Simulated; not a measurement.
# NO+ (triplet): wave-function methods side by side at distance N1–O2 = 4.287 Å, 6-31G, part 2 of 3

Gaussian basis; 6-31G, core rule «outside noble gas», up to 2 orbitals frozen. The steps go on from the part before.

**8. CASSCF and MRCISD+Q, 4 electrons in 4 orbitals**

in.yaml

```yaml
crystal:
  periodic: [false, false, false]
  atoms:
    - {symbol: N, position_ang: [0.000000, 0.000000, 0.000000]}
    - {symbol: O, position_ang: [0.000000, 0.000000, 4.287000]}
basis:
  gaussian: {orbitals: 6-31G}
total_charge: 1
magnetization: {spin_polarized: false, initial_magnetization: 2}
correlation: {method: fic_mrcisd_q, electrons: outside_noble_gas, active_space: {window: {electrons: 4, orbitals: 4}}}
```

On the command line:

```bash
dft run in.yaml --threads 1 --pin off --events-out ev --progress --plain --max-ram 2393MiB
```

The program printed:

```text
Functional definition: HF
  name "HF"
  cite "Fock, Z. Phys. 61, 126 (1930) doi:10.1007/BF01340294"
  parent pbe
  exchange = exact_x
  correlation = 0
207 factors; integrals over basis functions are off by at most 1.0e-4 eV
mean field evaluation 1: about -3468.2700 eV, gradient 5.7e1 eV
mean field evaluation 2: about -3468.2805 eV, gradient 5.7e1 eV
mean field evaluation 4: about -3455.2763 eV, gradient 7.0e1 eV
mean field evaluation 8: about -3493.1113 eV, gradient 1.8e1 eV
mean field evaluation 16: about -3497.2320 eV, gradient 4.2e0 eV
mean field evaluation 32: about -3497.3990 eV, gradient 1.4e-2 eV
mean field evaluation 64: about -3492.7765 eV, gradient 3.3e1 eV
mean field evaluation 96: about -3497.3142 eV, gradient 3.3e-2 eV
mean field evaluation 128: about -3497.3946 eV, gradient 4.5e-2 eV
mean field evaluation 160: about -3497.3343 eV, gradient 2.4e-1 eV
mean field evaluation 192: about -3497.3183 eV, gradient 6.1e-2 eV
mean field evaluation 224: about -3497.3138 eV, gradient 5.7e-2 eV
mean field evaluation 256: about -3497.1940 eV, gradient 7.9e-3 eV
mean field evaluation 288: about -3494.1067 eV, gradient 3.4e-1 eV
mean field evaluation 320: about -3497.3700 eV, gradient 3.5e-1 eV
mean field evaluation 352: about -3497.3366 eV, gradient 7.9e-1 eV
mean field evaluation 384: about -3497.3313 eV, gradient 5.5e-2 eV
mean field evaluation 416: about -3497.3356 eV, gradient 2.4e-1 eV
mean field evaluation 448: about -3497.3026 eV, gradient 1.1e0 eV
mean field evaluation 480: about -3497.3084 eV, gradient 7.4e-3 eV
mean field evaluation 512: about -3497.3010 eV, gradient 7.8e-1 eV
mean field evaluation 544: about -3497.3142 eV, gradient 2.2e-6 eV
mean field -3497.39463585 eV, -128.5268822481 hartree, gradient 2.3e-6 eV, S^2 2.000000; 35 other end points of the search recorded, 0 dependent functions left out
reference -3497.39463585 eV, -128.5268822481 hartree; 8, 6 occupied and 10, 12 virtual orbitals, 207 factors
state -3500.65382021 eV, -128.6466550644 hartree
contracted CI cycle   1: correlation 0.00000000 eV, 0.0000000000 hartree, residual 1.39e1 eV
contracted CI cycle   2: correlation -2.50060021 eV, -0.0918953627 hartree, residual 2.31e0 eV
contracted CI cycle   3: correlation -2.59840300 eV, -0.0954895488 hartree, residual 5.16e-1 eV
contracted CI cycle   4: correlation -2.60372049 eV, -0.0956849632 hartree, residual 1.50e-1 eV
contracted CI cycle   5: correlation -2.60421242 eV, -0.0957030411 hartree, residual 8.43e-2 eV
contracted CI cycle   6: correlation -2.60454870 eV, -0.0957153994 hartree, residual 9.58e-2 eV
contracted CI cycle   7: correlation -2.60508451 eV, -0.0957350901 hartree, residual 1.12e-1 eV
contracted CI cycle   8: correlation -2.60557725 eV, -0.0957531978 hartree, residual 4.20e-2 eV
contracted CI cycle   9: correlation -2.60560094 eV, -0.0957540686 hartree, residual 1.92e-2 eV
contracted CI cycle  10: correlation -2.60560653 eV, -0.0957542739 hartree, residual 7.22e-3 eV
contracted CI cycle  11: correlation -2.60560734 eV, -0.0957543035 hartree, residual 2.57e-3 eV
contracted CI cycle  12: correlation -2.60560746 eV, -0.0957543079 hartree, residual 1.42e-3 eV
state -3500.65382021 eV, -128.6466550644 hartree; corrected -3503.37950481 eV, -128.7468221259 hartree
state -3497.99336390 eV, -128.5488850983 hartree
contracted CI cycle   1: correlation 0.00000000 eV, 0.0000000000 hartree, residual 1.40e1 eV
contracted CI cycle   2: correlation -2.45764604 eV, -0.0903168260 hartree, residual 2.70e0 eV
contracted CI cycle   3: correlation -2.62820106 eV, -0.0965846076 hartree, residual 1.06e0 eV
contracted CI cycle   4: correlation -2.66414294 eV, -0.0979054473 hartree, residual 6.91e-1 eV
contracted CI cycle   5: correlation -2.67603295 eV, -0.0983423971 hartree, residual 7.50e-1 eV
contracted CI cycle   6: correlation -2.70607215 eV, -0.0994463175 hartree, residual 8.48e-1 eV
contracted CI cycle   7: correlation -2.72469259 eV, -0.1001306059 hartree, residual 4.28e-1 eV
contracted CI cycle   8: correlation -2.72807046 eV, -0.1002547402 hartree, residual 9.24e-2 eV
contracted CI cycle   9: correlation -2.72819345 eV, -0.1002592599 hartree, residual 4.27e-2 eV
contracted CI cycle  10: correlation -2.72823702 eV, -0.1002608612 hartree, residual 2.42e-2 eV
contracted CI cycle  11: correlation -2.72825742 eV, -0.1002616108 hartree, residual 2.62e-2 eV
contracted CI cycle  12: correlation -2.72829552 eV, -0.1002630112 hartree, residual 3.12e-2 eV
contracted CI cycle  13: correlation -2.72831300 eV, -0.1002636536 hartree, residual 1.70e-2 eV
contracted CI cycle  14: correlation -2.72831714 eV, -0.1002638057 hartree, residual 9.14e-3 eV
contracted CI cycle  15: correlation -2.72831871 eV, -0.1002638631 hartree, residual 3.80e-3 eV
contracted CI cycle  16: correlation -2.72831912 eV, -0.1002638784 hartree, residual 3.03e-3 eV
contracted CI cycle  17: correlation -2.72831955 eV, -0.1002638941 hartree, residual 4.25e-3 eV
contracted CI cycle  18: correlation -2.72832011 eV, -0.1002639146 hartree, residual 4.63e-3 eV
contracted CI cycle  19: correlation -2.72832067 eV, -0.1002639352 hartree, residual 3.13e-3 eV
contracted CI cycle  20: correlation -2.72832082 eV, -0.1002639409 hartree, residual 1.26e-3 eV
contracted CI cycle  21: correlation -2.72832085 eV, -0.1002639418 hartree, residual 5.01e-4 eV
contracted CI cycle  22: correlation -2.72832085 eV, -0.1002639419 hartree, residual 1.97e-4 eV
state -3497.99336390 eV, -128.5488850983 hartree; corrected -3501.00747909 eV, -128.6596517885 hartree
state -3500.65382021 eV, -128.6466550644 hartree; corrected -3503.37950481 eV, -128.7468221259 hartree
state -3497.71953577 eV, -128.5388221001 hartree
contracted CI cycle   1: correlation 0.00000000 eV, 0.0000000000 hartree, residual 1.37e1 eV
contracted CI cycle   2: correlation -2.74331607 eV, -0.1008150061 hartree, residual 2.89e0 eV
contracted CI cycle   3: correlation -2.90265159 eV, -0.1066704783 hartree, residual 7.58e-1 eV
contracted CI cycle   4: correlation -2.92486513 eV, -0.1074868109 hartree, residual 6.87e-1 eV
contracted CI cycle   5: correlation -2.95227514 eV, -0.1084941101 hartree, residual 5.88e-1 eV
contracted CI cycle   6: correlation -2.95785906 eV, -0.1086993154 hartree, residual 2.15e-1 eV
contracted CI cycle   7: correlation -2.95854327 eV, -0.1087244597 hartree, residual 5.90e-2 eV
contracted CI cycle   8: correlation -2.95858783 eV, -0.1087260975 hartree, residual 2.12e-2 eV
contracted CI cycle   9: correlation -2.95859392 eV, -0.1087263213 hartree, residual 7.64e-3 eV
contracted CI cycle  10: correlation -2.95859554 eV, -0.1087263805 hartree, residual 5.33e-3 eV
contracted CI cycle  11: correlation -2.95859676 eV, -0.1087264257 hartree, residual 4.96e-3 eV
contracted CI cycle  12: correlation -2.95859737 eV, -0.1087264481 hartree, residual 3.90e-3 eV
contracted CI cycle  13: correlation -2.95859782 eV, -0.1087264644 hartree, residual 3.06e-3 eV
contracted CI cycle  14: correlation -2.95859812 eV, -0.1087264756 hartree, residual 2.16e-3 eV
contracted CI cycle  15: correlation -2.95859820 eV, -0.1087264785 hartree, residual 9.73e-4 eV
state -3497.71953577 eV, -128.5388221001 hartree; corrected -3500.95487540 eV, -128.6577186384 hartree
state -3500.65382021 eV, -128.6466550644 hartree; corrected -3503.37950481 eV, -128.7468221259 hartree
state -3497.71154380 eV, -128.5385284006 hartree
contracted CI cycle   1: correlation 0.00000000 eV, 0.0000000000 hartree, residual 1.38e1 eV
contracted CI cycle   2: correlation -2.75162383 eV, -0.1011203105 hartree, residual 2.88e0 eV
contracted CI cycle   3: correlation -2.91015504 eV, -0.1069462252 hartree, residual 7.53e-1 eV
contracted CI cycle   4: correlation -2.93224561 eV, -0.1077580387 hartree, residual 6.88e-1 eV
contracted CI cycle   5: correlation -2.95878781 eV, -0.1087334464 hartree, residual 5.96e-1 eV
contracted CI cycle   6: correlation -2.96489593 eV, -0.1089579157 hartree, residual 2.28e-1 eV
contracted CI cycle   7: correlation -2.96567237 eV, -0.1089864495 hartree, residual 5.56e-2 eV
contracted CI cycle   8: correlation -2.96571335 eV, -0.1089879553 hartree, residual 1.53e-2 eV
contracted CI cycle   9: correlation -2.96571670 eV, -0.1089880786 hartree, residual 7.19e-3 eV
contracted CI cycle  10: correlation -2.96571794 eV, -0.1089881242 hartree, residual 4.94e-3 eV
contracted CI cycle  11: correlation -2.96571888 eV, -0.1089881586 hartree, residual 4.01e-3 eV
contracted CI cycle  12: correlation -2.96571942 eV, -0.1089881786 hartree, residual 3.02e-3 eV
contracted CI cycle  13: correlation -2.96571971 eV, -0.1089881890 hartree, residual 2.92e-3 eV
contracted CI cycle  14: correlation -2.96571991 eV, -0.1089881965 hartree, residual 1.94e-3 eV
contracted CI cycle  15: correlation -2.96571997 eV, -0.1089881987 hartree, residual 8.89e-4 eV
state -3497.71154380 eV, -128.5385284006 hartree; corrected -3500.95436248 eV, -128.6576997889 hartree
state -3500.65382021 eV, -128.6466550644 hartree; corrected -3503.37950481 eV, -128.7468221259 hartree
state -3497.91102333 eV, -128.5458591383 hartree
contracted CI cycle   1: correlation 0.00000000 eV, 0.0000000000 hartree, residual 1.43e1 eV
contracted CI cycle   2: correlation -2.54260852 eV, -0.0934391398 hartree, residual 2.54e0 eV
contracted CI cycle   3: correlation -2.66254870 eV, -0.0978468601 hartree, residual 7.85e-1 eV
contracted CI cycle   4: correlation -2.71147711 eV, -0.0996449459 hartree, residual 1.12e0 eV
contracted CI cycle   5: correlation -2.76563687 eV, -0.1016352804 hartree, residual 8.15e-1 eV
contracted CI cycle   6: correlation -2.77872853 eV, -0.1021163899 hartree, residual 2.69e-1 eV
contracted CI cycle   7: correlation -2.77992848 eV, -0.1021604872 hartree, residual 4.60e-2 eV
contracted CI cycle   8: correlation -2.77999677 eV, -0.1021629971 hartree, residual 3.91e-2 eV
contracted CI cycle   9: correlation -2.78006443 eV, -0.1021654834 hartree, residual 4.09e-2 eV
contracted CI cycle  10: correlation -2.78010121 eV, -0.1021668350 hartree, residual 2.79e-2 eV
contracted CI cycle  11: correlation -2.78012301 eV, -0.1021676363 hartree, residual 1.37e-2 eV
contracted CI cycle  12: correlation -2.78013651 eV, -0.1021681323 hartree, residual 2.18e-2 eV
contracted CI cycle  13: correlation -2.78015043 eV, -0.1021686440 hartree, residual 2.03e-2 eV
contracted CI cycle  14: correlation -2.78016278 eV, -0.1021690978 hartree, residual 1.30e-2 eV
contracted CI cycle  15: correlation -2.78016671 eV, -0.1021692423 hartree, residual 5.08e-3 eV
contracted CI cycle  16: correlation -2.78016707 eV, -0.1021692554 hartree, residual 1.81e-3 eV
contracted CI cycle  17: correlation -2.78016712 eV, -0.1021692573 hartree, residual 4.58e-4 eV
contracted CI cycle  18: correlation -2.78016713 eV, -0.1021692575 hartree, residual 3.52e-4 eV
contracted CI cycle  19: correlation -2.78016713 eV, -0.1021692577 hartree, residual 3.29e-4 eV
contracted CI cycle  20: correlation -2.78016714 eV, -0.1021692578 hartree, residual 1.82e-4 eV
contracted CI cycle  21: correlation -2.78016714 eV, -0.1021692578 hartree, residual 1.41e-4 eV
contracted CI cycle  22: correlation -2.78016714 eV, -0.1021692579 hartree, residual 1.02e-4 eV
contracted CI cycle  23: correlation -2.78016714 eV, -0.1021692579 hartree, residual 4.70e-5 eV
state -3497.91102333 eV, -128.5458591383 hartree; corrected -3501.01680636 eV, -128.6599945594 hartree
state -3500.65382021 eV, -128.6466550644 hartree; corrected -3503.37950481 eV, -128.7468221259 hartree
state -3497.60373971 eV, -128.5345666734 hartree
contracted CI cycle   1: correlation 0.00000000 eV, 0.0000000000 hartree, residual 1.40e1 eV
contracted CI cycle   2: correlation -2.73315933 eV, -0.1004417528 hartree, residual 3.01e0 eV
contracted CI cycle   3: correlation -2.89651155 eV, -0.1064448360 hartree, residual 9.64e-1 eV
contracted CI cycle   4: correlation -2.94178131 eV, -0.1081084693 hartree, residual 1.02e0 eV
contracted CI cycle   5: correlation -3.00029950 eV, -0.1102589729 hartree, residual 1.00e0 eV
contracted CI cycle   6: correlation -3.01709094 eV, -0.1108760468 hartree, residual 5.38e-1 eV
contracted CI cycle   7: correlation -3.02187697 eV, -0.1110519303 hartree, residual 2.23e-1 eV
contracted CI cycle   8: correlation -3.02278997 eV, -0.1110854825 hartree, residual 1.16e-1 eV
contracted CI cycle   9: correlation -3.02330237 eV, -0.1111043130 hartree, residual 1.15e-1 eV
contracted CI cycle  10: correlation -3.02388961 eV, -0.1111258934 hartree, residual 1.44e-1 eV
contracted CI cycle  11: correlation -3.02445443 eV, -0.1111466504 hartree, residual 1.34e-1 eV
contracted CI cycle  12: correlation -3.02490788 eV, -0.1111633144 hartree, residual 9.32e-2 eV
contracted CI cycle  13: correlation -3.02509710 eV, -0.1111702680 hartree, residual 5.73e-2 eV
contracted CI cycle  14: correlation -3.02516268 eV, -0.1111726781 hartree, residual 3.66e-2 eV
contracted CI cycle  15: correlation -3.02520126 eV, -0.1111740956 hartree, residual 3.24e-2 eV
contracted CI cycle  16: correlation -3.02523253 eV, -0.1111752449 hartree, residual 2.96e-2 eV
contracted CI cycle  17: correlation -3.02525264 eV, -0.1111759840 hartree, residual 1.48e-2 eV
contracted CI cycle  18: correlation -3.02525584 eV, -0.1111761013 hartree, residual 6.68e-3 eV
contracted CI cycle  19: correlation -3.02525648 eV, -0.1111761251 hartree, residual 3.48e-3 eV
contracted CI cycle  20: correlation -3.02525665 eV, -0.1111761313 hartree, residual 9.85e-4 eV
state -3497.60373971 eV, -128.5345666734 hartree; corrected -3500.97818873 eV, -128.6585753875 hartree
state -3500.65382021 eV, -128.6466550644 hartree; corrected -3503.37950481 eV, -128.7468221259 hartree
2 active orbitals were swapped for others, from the solution at -3497.99283913 eV, -128.5488658134 hartree to that at -3500.65382021 eV, -128.6466550644 hartree; typed "places" are swapped only where nearly empty or full, and so, without "given_window_search", are "orbital_numbers", "shells" and a window whose orbitals a file names under [Active]
Total energy: -3503.37950481 eV, -128.7468221259 hartree
```

It took 6.5 s on 1 thread of AMD EPYC 7B13, shared host.

From the report: 20 determinants; active occupations 1.00, 1.00, 1.00, 1.00.

(Part 2 of 3 ends here.)
